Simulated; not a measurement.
**CH4O (triplet): a spread of methods, bases and active spaces at distance C1–H5 along a hydrogen transfer = 1.126 Å**

What do other methods, bases and active spaces give for CH4O (triplet) at this geometry, and how long do they take?

The runs use an electronic-structure code, Gaussian basis; the settings change from run to run.

## Step 1: What is computed

The geometry derives from fragments relaxed apart (PBE0/def2-TZVP) and kept rigid, so it is no stationary point. A hydrogen atom is moved between rigid fragments.

6 atoms, charge 0, spin multiplicity 3.

Atoms are counted from 1 here; the program's logs count them from 0.

Bond lengths: C1–H2 1.090 Å, C1–H3 1.090 Å, C1–H4 1.090 Å, C1–H5 1.126 Å, H5–O6 1.207 Å. Angles: H2–C1–H3 109.5°, H2–C1–H4 109.5°, H2–C1–H5 109.5°, H3–C1–H4 109.5°, H3–C1–H5 109.5°, H4–C1–H5 109.5°, C1–H5–O6 180.0°.

## Step 2: NEVPT2(4,5)/6-31G

in.yaml reads:

```yaml
crystal:
  periodic: [false, false, false]
  atoms:
    - {symbol: C, position_ang: [-1.166077, 0.000000, 0.000000]}
    - {symbol: H, position_ang: [-1.529283, 1.027301, 0.000000]}
    - {symbol: H, position_ang: [-1.529283, -0.513650, 0.889668]}
    - {symbol: H, position_ang: [-1.529283, -0.513650, -0.889669]}
    - {symbol: H, position_ang: [-0.040077, 0.000000, 0.000000]}
    - {symbol: O, position_ang: [1.166923, 0.000000, 0.000000]}
basis:
  gaussian: {orbitals: 6-31G}
magnetization: {spin_polarized: false, initial_magnetization: 2}
correlation: {method: sc_nevpt2, electrons: all, active_space: {window: {electrons: 4, orbitals: 5}}}
```

Run with:

```sh
> dft run in.yaml --threads 1 --pin off --events-out ev --progress --plain --max-ram 2393MiB
```

What it wrote:

```text
Functional definition: HF
  name "HF"
  cite "Fock, Z. Phys. 61, 126 (1930) doi:10.1007/BF01340294"
  parent pbe
  exchange = exact_x
  correlation = 0
330 factors; integrals over basis functions are off by at most 2.4e-4 eV
mean field evaluation 1: about -3124.7141 eV, gradient 1.5e1 eV
mean field evaluation 2: about -3124.7124 eV, gradient 1.5e1 eV
mean field evaluation 4: about -3126.0607 eV, gradient 2.5e0 eV
mean field evaluation 8: about -3126.2254 eV, gradient 3.2e-1 eV
mean field evaluation 16: about -3121.2812 eV, gradient 2.2e1 eV
mean field evaluation 32: about -3126.2247 eV, gradient 1.6e-1 eV
mean field evaluation 64: about -3126.2244 eV, gradient 5.0e-1 eV
mean field evaluation 96: about -3126.2258 eV, gradient 3.3e-5 eV
mean field -3126.22578701 eV, -114.8866786406 hartree, gradient 2.1e-6 eV, S^2 2.000000; 8 other end points of the search recorded, 0 dependent functions left out
reference -3126.22578701 eV, -114.8866786406 hartree; 10, 8 occupied and 16, 18 virtual orbitals, 330 factors
state -3126.94553753 eV, -114.9131289845 hartree
state -3126.94553753 eV, -114.9131289845 hartree; corrected -3131.06352118 eV, -115.0644620921 hartree
state -3126.74623967 eV, -114.9058049232 hartree
state -3126.74623967 eV, -114.9058049232 hartree; corrected -3131.02077010 eV, -115.0628910189 hartree
state -3126.94553753 eV, -114.9131289845 hartree; corrected -3131.06352118 eV, -115.0644620921 hartree
2 active orbitals were swapped for others, from the solution at -3126.74623850 eV, -114.9058048803 hartree to that at -3126.94553526 eV, -114.9131289011 hartree; typed "places" are swapped only where nearly empty or full, and so, without "given_window_search", are "orbital_numbers", "shells" and a window whose orbitals a file names under [Active]
Total energy: -3131.06352118 eV, -115.0644620921 hartree
```

It took 1.4 s on 1 thread of Arm Neoverse V1, shared host.

From the report: 100 determinants; active occupations 1.98, 1.00, 1.00, 0.02, 0.00.

## Step 3: CCSDT on ROHF/6-31G

in.yaml, as its differences from that of step 2:

```diff
@@ -12,2 +12,3 @@
 magnetization: {spin_polarized: false, initial_magnetization: 2}
-correlation: {method: sc_nevpt2, electrons: all, active_space: {window: {electrons: 4, orbitals: 5}}}
+correlation: {method: ccsdt, electrons: all, diis_vectors: 12}
+scf: {lower_state_search: full}
```

Same command.

What it wrote, shortened:

```text
Functional definition: HF
  name "HF"
  cite "Fock, Z. Phys. 61, 126 (1930) doi:10.1007/BF01340294"
  parent pbe
[...]
551 factors; integrals over basis functions are off by at most 6.0e-8 eV
[...]
mean field -3126.22592057 eV, -114.8866835489 hartree, gradient 2.1e-6 eV, S^2 2.000000; 15 other end points of the search recorded, 0 dependent functions left out
[...]
determinant -3126.22592057 eV, -114.8866835489 hartree, with singles and doubles -3131.70481169 eV, -115.0880290840 hartree
determinant -3125.12724141 eV, -114.8463078343 hartree, with singles and doubles -3130.02456706 eV, -115.0262812328 hartree
reference -3126.22592057 eV, -114.8866835489 hartree; 10, 8 occupied and 16, 18 virtual orbitals, 551 factors
second order -4.55054704 eV of doubles, -0.12514209 eV of singles
cycle   1  -5.15993053 eV  change   -4.8e-1 eV  update   6.7e-2
[...]
cycle  14  -5.56970636 eV  change    1.6e-6 eV  update   1.4e-6
Total energy: -3131.79562693 eV, -115.0913664822 hartree
```

It took 6 s on 1 thread of Arm Neoverse V1, shared host.

From the report: correlation -5.5697 eV; T1 0.024; largest double amplitude 0.05.

## Step 4: CCSD on ROHF/cc-pVDZ

in.yaml, as its differences from that of step 3:

```diff
@@ -10,5 +10,6 @@
 basis:
-  gaussian: {orbitals: 6-31G}
+  gaussian: {orbitals: cc-pVDZ}
 magnetization: {spin_polarized: false, initial_magnetization: 2}
-correlation: {method: ccsdt, electrons: all, diis_vectors: 12}
-scf: {lower_state_search: full}
+correlation: {method: ccsd, electrons: valence}
+accuracy: high
+output: {forces: true}
```

Launched as before.

What it wrote, shortened:

```text
Functional definition: HF
  name "HF"
  cite "Fock, Z. Phys. 61, 126 (1930) doi:10.1007/BF01340294"
  parent pbe
[...]
1048 factors; integrals over basis functions are off by at most 3.5e-9 eV
[...]
mean field -3127.09896941 eV, -114.9187675022 hartree, gradient 3.2e-8 eV, S^2 2.000000; 10 other end points of the search recorded, 0 dependent functions left out
[...]
determinant -3127.09896941 eV, -114.9187675022 hartree, with singles and doubles -3136.17867245 eV, -115.2524404344 hartree
determinant -3125.98015896 eV, -114.8776519765 hartree, with singles and doubles -3134.60511216 eV, -115.1946131603 hartree
2 core orbitals not correlated: weight in the atoms' cores, before any rotation towards them, 1.000 or more for the frozen orbitals, at most 0.000 for the correlated occupied ones
reference -3127.09896941 eV, -114.9187675022 hartree; 8, 6 occupied and 38, 40 virtual orbitals, 1048 factors
second order -7.86691533 eV of doubles, -0.18363295 eV of singles
cycle   1  -9.07968903 eV  change    1.4e-5 eV  update   7.0e-4
[...]
cycle  17  -9.07986959 eV  change   9.4e-10 eV  update  6.9e-10
[...]
Total energy: -3136.17883900 eV, -115.2524465549 hartree
Atom 0 at    -1.166077     0.000000     0.000000 Å, force    -2.396154    -0.072181    -0.000000 eV/Å
Atom 1 at    -1.529283     1.027301     0.000000 Å, force     0.044811     0.514579     0.000000 eV/Å
Atom 2 at    -1.529283    -0.513650     0.889668 Å, force     0.032337    -0.229048     0.441001 eV/Å
Atom 3 at    -1.529283    -0.513650    -0.889669 Å, force     0.032337    -0.229048    -0.441001 eV/Å
Atom 4 at    -0.040077     0.000000     0.000000 Å, force    -0.644379     0.002729     0.000000 eV/Å
Atom 5 at     1.166923     0.000000     0.000000 Å, force     2.931048     0.012969    -0.000000 eV/Å
Dipole moment:    -0.215323     0.001081     0.000000 e Å
```

It took 15 s on 1 thread of Arm Neoverse V1, shared host; peak memory 0.28 GiB.

From the report: correlation -9.0799 eV; T1 0.025; largest double amplitude 0.05.

## Step 5: HF/cc-pVDZ

in.yaml, as its differences from that of step 4:

```diff
@@ -11,5 +11,5 @@
   gaussian: {orbitals: cc-pVDZ}
-magnetization: {spin_polarized: false, initial_magnetization: 2}
-correlation: {method: ccsd, electrons: valence}
+magnetization: {spin_polarized: true, initial_magnetization: 2}
+hamiltonian: {xc: hf}
 accuracy: high
-output: {forces: true}
+output: {orbitals: {seedname: orbitals}}
```

Launched as before.

What it wrote, shortened:

```text
Functional definition: HF
  name "HF"
  cite "Fock, Z. Phys. 61, 126 (1930) doi:10.1007/BF01340294"
  parent pbe
[...]
1048 factors; integrals over basis functions are off by at most 3.5e-9 eV
[...]
mean field -3127.41529190 eV, -114.9303921393 hartree, gradient 1.4e-9 eV, S^2 2.024170; 1 other end points of the search recorded, 0 dependent functions left out
reference -3127.41529190 eV, -114.9303921393 hartree; 10, 8 occupied and 38, 40 virtual orbitals, 1048 factors
Total energy: -3127.41529190 eV, -114.9303921393 hartree
```

Wall time 3.2 s (1 thread of Arm Neoverse V1, shared host).

From the report: ⟨S²⟩ of the determinant 2.024 (pure triplet: 2.00).

## Step 6: CCSD on ROHF/cc-pVDZ

in.yaml, as its differences from that of step 5:

```diff
@@ -11,5 +11,5 @@
   gaussian: {orbitals: cc-pVDZ}
-magnetization: {spin_polarized: true, initial_magnetization: 2}
-hamiltonian: {xc: hf}
-accuracy: high
-output: {orbitals: {seedname: orbitals}}
+magnetization: {spin_polarized: false, initial_magnetization: 2}
+correlation: {method: ccsd, electrons: valence}
+scf: {lower_state_search: off}
+output: {forces: true}
```

The command is unchanged.

What it wrote, shortened:

```text
Functional definition: HF
  name "HF"
  cite "Fock, Z. Phys. 61, 126 (1930) doi:10.1007/BF01340294"
  parent pbe
[...]
430 factors; integrals over basis functions are off by at most 1.4e-3 eV
[...]
mean field -3127.09893223 eV, -114.9187661357 hartree, gradient 1.9e-6 eV, S^2 2.000000; 0 other end points of the search recorded, 0 dependent functions left out
2 core orbitals not correlated: weight in the atoms' cores, before any rotation towards them, 1.000 or more for the frozen orbitals, at most 0.000 for the correlated occupied ones
reference -3127.09893223 eV, -114.9187661357 hartree; 8, 6 occupied and 38, 40 virtual orbitals, 430 factors
second order -7.86689287 eV of doubles, -0.18363351 eV of singles
cycle   1  -8.76353511 eV  change   -7.1e-1 eV  update   6.3e-2
[...]
cycle   5  -9.07988337 eV  change    2.7e-9 eV  update   1.3e-9
[...]
Total energy: -3136.17881560 eV, -115.2524456950 hartree
Atom 0 at    -1.166077     0.000000     0.000000 Å, force    -2.396154    -0.072182     0.000000 eV/Å
Atom 1 at    -1.529283     1.027301     0.000000 Å, force     0.044801     0.514593    -0.000000 eV/Å
Atom 2 at    -1.529283    -0.513650     0.889668 Å, force     0.032327    -0.229054     0.441012 eV/Å
Atom 3 at    -1.529283    -0.513650    -0.889669 Å, force     0.032327    -0.229054    -0.441012 eV/Å
Atom 4 at    -0.040077     0.000000     0.000000 Å, force    -0.644366     0.002726    -0.000000 eV/Å
Atom 5 at     1.166923     0.000000     0.000000 Å, force     2.931066     0.012971     0.000000 eV/Å
Dipole moment:    -0.215322     0.001080    -0.000000 e Å
Checks for a lower state left out: starts, cluster_reference, orbital_swaps, neighbouring_geometries, increment
```

Wall time 7 s (1 thread of Arm Neoverse V1, shared host).

From the report: correlation -9.0799 eV; T1 0.025; largest double amplitude 0.05.

## Step 7: BCCD(T) on UHF/cc-pVDZ

in.yaml, as its differences from that of step 6:

```diff
@@ -11,5 +11,4 @@
   gaussian: {orbitals: cc-pVDZ}
-magnetization: {spin_polarized: false, initial_magnetization: 2}
-correlation: {method: ccsd, electrons: valence}
-scf: {lower_state_search: off}
+magnetization: {spin_polarized: true, initial_magnetization: 2}
+correlation: {method: bccd_t, electrons: outside_noble_gas}
 output: {forces: true}
```

Same command.

What it wrote, shortened:

```text
Functional definition: HF
  name "HF"
  cite "Fock, Z. Phys. 61, 126 (1930) doi:10.1007/BF01340294"
  parent pbe
[...]
430 factors; integrals over basis functions are off by at most 1.4e-3 eV
[...]
mean field -3127.41525570 eV, -114.9303908086 hartree, gradient 2.3e-6 eV, S^2 2.024170; 7 other end points of the search recorded, 0 dependent functions left out
determinant -3127.41525570 eV, -114.9303908086 hartree, with singles and doubles -3136.18639114 eV, -115.2527240910 hartree
determinant -3126.12991517 eV, -114.8831554154 hartree, with singles and doubles -3134.60762023 eV, -115.1947053301 hartree
2 core orbitals not correlated: weight in the atoms' cores, before any rotation towards them, 1.000 or more for the frozen orbitals, at most 0.000 for the correlated occupied ones
reference -3127.41525570 eV, -114.9303908086 hartree; 8, 6 occupied and 38, 40 virtual orbitals, 430 factors
second order -7.72430937 eV of doubles, -0.00000000 eV of singles
cycle   1  -8.76010407 eV  change    1.1e-2 eV  update   4.1e-3
[...]
cycle   4  -8.76089726 eV  change  -6.6e-10 eV  update   1.7e-9
perturbative correction -0.17962114 eV, -0.0066009551 hartree
[...]
Total energy: -3136.35577409 eV, -115.2589487997 hartree
Atom 0 at    -1.166077     0.000000     0.000000 Å, force    -2.439750    -0.074684    -0.000000 eV/Å
Atom 1 at    -1.529283     1.027301     0.000000 Å, force     0.034234     0.556428     0.000000 eV/Å
Atom 2 at    -1.529283    -0.513650     0.889668 Å, force     0.020885    -0.249119     0.477123 eV/Å
Atom 3 at    -1.529283    -0.513650    -0.889669 Å, force     0.020885    -0.249119    -0.477123 eV/Å
Atom 4 at    -0.040077     0.000000     0.000000 Å, force    -0.482292     0.003008     0.000000 eV/Å
Atom 5 at     1.166923     0.000000     0.000000 Å, force     2.846038     0.013485    -0.000000 eV/Å
Dipole moment:    -0.217835     0.001131    -0.000000 e Å
```

Wall time 14 s (1 thread of Arm Neoverse V1, shared host); peak memory 0.28 GiB.

From the report: ⟨S²⟩ of the determinant 2.024 (pure triplet: 2.00); correlation -8.9405 eV; largest double amplitude 0.04.

## Step 8: CCSDT(Q)/B on UHF/6-31G

in.yaml, as its differences from that of step 7:

```diff
@@ -10,5 +10,4 @@
 basis:
-  gaussian: {orbitals: cc-pVDZ}
+  gaussian: {orbitals: 6-31G}
 magnetization: {spin_polarized: true, initial_magnetization: 2}
-correlation: {method: bccd_t, electrons: outside_noble_gas}
-output: {forces: true}
+correlation: {method: ccsdt_q_b, electrons: outside_noble_gas}
```

The command is unchanged.

What it wrote, shortened:

```text
Functional definition: HF
  name "HF"
  cite "Fock, Z. Phys. 61, 126 (1930) doi:10.1007/BF01340294"
  parent pbe
[...]
551 factors; integrals over basis functions are off by at most 6.0e-8 eV
[...]
mean field -3126.46456069 eV, -114.8954534116 hartree, gradient 9.3e-6 eV, S^2 2.022397; 10 other end points of the search recorded, 0 dependent functions left out
determinant -3126.46456069 eV, -114.8954534116 hartree, with singles and doubles -3131.65430516 eV, -115.0861730032 hartree
determinant -3125.19904776 eV, -114.8489466690 hartree, with singles and doubles -3129.96876276 eV, -115.0242304625 hartree
2 core orbitals not correlated: weight in the atoms' cores, before any rotation towards them, 1.000 or more for the frozen orbitals, at most 0.000 for the correlated occupied ones
reference -3126.46456069 eV, -114.8954534116 hartree; 8, 6 occupied and 16, 18 virtual orbitals, 551 factors
second order -4.40496374 eV of doubles, -0.00000000 eV of singles
cycle   1  -4.89782808 eV  change   -4.9e-1 eV  update   6.0e-2
[...]
cycle  16  -5.27476450 eV  change   -3.7e-7 eV  update   3.3e-7
perturbative correction -0.00644561 eV, -0.0002368717 hartree
Total energy: -3131.74577080 eV, -115.0895343033 hartree
```

Wall time 8.5 s (1 thread of Arm Neoverse V1, shared host).

From the report: ⟨S²⟩ of the determinant 2.022 (pure triplet: 2.00); correlation -5.2812 eV; T1 0.015; largest double amplitude 0.05.

## Step 9: CISD/def2-mTZVP

in.yaml, as its differences from that of step 8:

```diff
@@ -10,4 +10,5 @@
 basis:
-  gaussian: {orbitals: 6-31G}
-magnetization: {spin_polarized: true, initial_magnetization: 2}
-correlation: {method: ccsdt_q_b, electrons: outside_noble_gas}
+  gaussian: {orbitals: def2-mTZVP}
+magnetization: {spin_polarized: false, initial_magnetization: 2}
+correlation: {active_space: {ras: {orbitals: [8, 2, 45], electrons: 18, max_holes: 2, max_particles: 2}, fixed_orbitals: true}}
+accuracy: high
```

Same command.

What it wrote:

```text
Functional definition: HF
  name "HF"
  cite "Fock, Z. Phys. 61, 126 (1930) doi:10.1007/BF01340294"
  parent pbe
  exchange = exact_x
  correlation = 0
1064 factors; integrals over basis functions are off by at most 4.0e-9 eV
mean field evaluation 1: about -3126.0737 eV, gradient 1.9e1 eV
mean field evaluation 2: about -3126.1094 eV, gradient 1.9e1 eV
mean field evaluation 4: about -3127.6785 eV, gradient 2.9e0 eV
mean field evaluation 8: about -3127.8066 eV, gradient 9.9e-1 eV
mean field evaluation 16: about -3127.8210 eV, gradient 8.0e-6 eV
mean field evaluation 32: about -3127.8210 eV, gradient 1.6e-6 eV
mean field evaluation 64: about -3127.8210 eV, gradient 8.5e-3 eV
mean field evaluation 96: about -3127.1623 eV, gradient 8.9e0 eV
mean field evaluation 128: about -3127.6929 eV, gradient 5.1e0 eV
mean field -3127.82097151 eV, -114.9453005897 hartree, gradient 8.2e-9 eV, S^2 2.000000; 8 other end points of the search recorded, 0 dependent functions left out
reference -3127.82097151 eV, -114.9453005897 hartree; 10, 8 occupied and 45, 47 virtual orbitals, 1064 factors
state -3136.85723056 eV, -115.2773769849 hartree
Total energy: -3136.85723056 eV, -115.2773769849 hartree
```

Run time: 22 s. Hardware: 1 thread of Arm Neoverse V1, shared host; peak memory 0.26 GiB.

From the report: 573,193 determinants.

## Step 10: All runs side by side

Where basis and cores are those of an earlier UCCSDT(Q)/cc-pVDZ run (-3136.3856 eV), and the state is the same kind, the miss against it is given.

```csv
level,correlated,functions,energy (eV),from UCCSDT(Q) (meV),time
"NEVPT2(4,5)/6-31G",all,26,-3131.0635,,1.4 s
CCSDT on ROHF/6-31G,all,26,-3131.7956,,6 s
CCSD on ROHF/cc-pVDZ,valence,48,-3136.1788,206.8,15 s
HF/cc-pVDZ,,48,-3127.4153,8970.3,3.2 s
CCSD on ROHF/cc-pVDZ,valence,48,-3136.1788,206.8,7 s
BCCD(T) on UHF/cc-pVDZ,outside noble gas,48,-3136.3558,29.9,14 s
CCSDT(Q)/B on UHF/6-31G,outside noble gas,26,-3131.7458,,8.5 s
CISD/def2-mTZVP,all,55,-3136.8572,,22 s
```

## Step 11: Results

| quantity | value |
| --- | --- |
| runs | 8 |
| quickest | NEVPT2(4,5)/6-31G, 1.4 s |
| slowest | CISD/def2-mTZVP, 22 s |
| nearest to UCCSDT(Q) | BCCD(T) on UHF/cc-pVDZ (+29.9 meV) |

What this shows: Total energies in different bases or with other cores can't be set against each other. CISD/def2-mTZVP took 15 times as long as NEVPT2(4,5)/6-31G. Among the comparable runs the misses span +30 to +8970 meV.
